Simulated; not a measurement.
# Data sheet: KZnF₃ (DFT)

KZnF3:
```
CELL_PARAMETERS angstrom
      4.07914     0.00000     0.00000
      0.00000     4.07914     0.00000
      0.00000     0.00000     4.07914
ATOMIC_POSITIONS crystal
  K  0.00000 0.00000 0.00000
  Zn 0.50000 0.50000 0.50000
  F  0.50000 0.50000 0.00000
  F  0.00000 0.50000 0.50000
  F  0.50000 0.00000 0.50000
```

Space group Pm-3m (No. 221), cubic perovskite; conventional cell a = 4.079 Å, b = 4.079 Å, c = 4.079 Å, α = 90.00°, β = 90.00°, γ = 90.00°.

Method: DFT-HSE06 with PAW potentials. Geometry: relaxed at this level of theory. Other levels are named where they apply.

Cell and energy:

```yaml
volume_per_atom: 13.57 Å³
density: 3.95 g/cm³
```

Electronic structure:

```yaml
band_gap: 6.28 eV (indirect)
valence_band_maximum: at R
conduction_band_minimum: at Γ
smallest_direct_gap_on_the_standard_path: 7.86 eV
```

Mechanics:

```yaml
Bulk modulus (Birch–Murnaghan fit): 77.4 GPa
Pressure derivative B′: 4.6
```

Charges:

```yaml
bader_charges: K +0.90, Zn +1.53, F -0.81 e
```

Measured values beside these (the calculation is for a static lattice, so differences also hold thermal and zero-point effects unless the basis says static lattice):

| quantity | measured | HSE06 | basis and source |
|---|---|---|---|
| a (Å) | 4.055 | 4.079 | room temperature; as given in R. M. Dubrovin, A. C. Garcia-Castro, N. V. Siverin et al., Physical review. B. (2021), arXiv:2110.13026 |

Symmetry was held in the HSE06 relaxation. The hybrid was solved on a coarse mesh, the path and, where they were found, the r²SCAN edge points; its band edges are the extreme levels among these.

Potentials: the later of the program's two PAW sets.
